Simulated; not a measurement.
# Property card for Ti

Ti:
```
CELL_PARAMETERS angstrom
      2.90168     0.00000     0.00000
     -1.45084     2.51293     0.00000
      0.00000     0.00000     4.58520
ATOMIC_POSITIONS crystal
  Ti 0.33333 0.66667 0.25000
  Ti 0.66667 0.33333 0.75000
```

Space group P6_3/mmc (No. 194), hcp (Mg type); conventional cell a = b = 2.902 Å, c = 4.585 Å, α = β = 90.00°, γ = 120.00°.

Method: the unnamed program at the PBEsol level (PAW). Geometry: relaxed at this level of theory. Other levels are named where they apply.

**Cell and energy**

| Quantity | Result |
|---|---|
| Volume per atom | 16.72 Å³ |
| Density | 4.75 g/cm³ |

**Electronic structure**

| Quantity | Result |
|---|---|
| Electronic character | metallic (no gap) |
| Density of states at the Fermi level | 0.88 states/eV per atom (mean over ±0.08 eV) |

**Mechanics**

| Property | Value |
|---|---|
| Bulk modulus (Birch–Murnaghan fit) | 119 GPa |
| Pressure derivative B′ | 3.6 |
| Elastic constants (relaxed ions, GPa) | C11 = 168, C12 = 104, C13 = 83.1, C33 = 199, C44 = 38.8 |
| Mechanical stability | stable (all eigenvalues of C positive) |
| Hill bulk and shear moduli | 119 and 38.6 GPa |
| Young's modulus | 105 GPa |
| Poisson's ratio | 0.35 |
| Debye temperature from the elastic constants | 373 K |

**Phonons**

| Property | Result |
|---|---|
| Highest zone-centre frequency | 204 cm⁻¹ |
| Zone-centre stability | no imaginary mode at Γ |

Measured values beside these (the calculation is for a static lattice, so differences also hold thermal and zero-point effects unless the basis says static lattice):

| quantity | measured | PBEsol | basis and source |
|---|---|---|---|
| V (Å³/atom) | 17.50 | 16.72 | static lattice; 0 K; as given in K. Lejaeghere, V. Van Speybroeck, G. Van Oost et al., Critical reviews in solid state and materials sciences (2013), arXiv:1204.2733 |
| B₀ (GPa) | 108 | 119 | static lattice; 0 K; zero-point energy and finite temperature contributions removed; as given in Vázquez-Parga, Fernández-Martínez, Viñes, J. Chem. Theory Comput. (2023), doi:10.1021/acs.jctc.3c00612 |
| C11 (GPa) | 176 | 168 | 0 K or low temperature; 4 K; as given in Alberto Ferrari, Malte Schröder, Yury Lysogorskiy et al., Modelling and Simulation in Materials Science and Engineering (2019), arXiv:1905.01197 |
| C12 (GPa) | 87.0 | 104 | 0 K or low temperature; 4 K; as given in Alberto Ferrari, Malte Schröder, Yury Lysogorskiy et al., Modelling and Simulation in Materials Science and Engineering (2019), arXiv:1905.01197 |
| C13 (GPa) | 68.0 | 83.1 | 0 K or low temperature; 4 K; as given in Alberto Ferrari, Malte Schröder, Yury Lysogorskiy et al., Modelling and Simulation in Materials Science and Engineering (2019), arXiv:1905.01197 |
| C33 (GPa) | 191 | 199 | 0 K or low temperature; 4 K; as given in Alberto Ferrari, Malte Schröder, Yury Lysogorskiy et al., Modelling and Simulation in Materials Science and Engineering (2019), arXiv:1905.01197 |
| C44 (GPa) | 51.0 | 38.8 | 0 K or low temperature; 4 K; as given in Alberto Ferrari, Malte Schröder, Yury Lysogorskiy et al., Modelling and Simulation in Materials Science and Engineering (2019), arXiv:1905.01197 |

The cell was relaxed with PBEsol under the symmetry of its start. The run is not spin-polarised. As this level gives no gap, shear constants depend on the k-mesh and smearing (Fermi–Dirac, 0.1 eV here). As this level gives no gap, phonon frequencies hold no LO–TO term and depend on the k-mesh and smearing (Fermi–Dirac, 0.1 eV here). Axis ratios of metals converge slowly with the k-mesh, so a and c are less sure than the volume. On the denser mesh and wider smearing of the elastic run this cell carries a stress of 0.3 GPa.

Potentials: the earlier of the program's two PAW sets. The files were generated under PBE; for other functionals the program regenerates the frozen cores, and for LDA and PBEsol the local potential too.
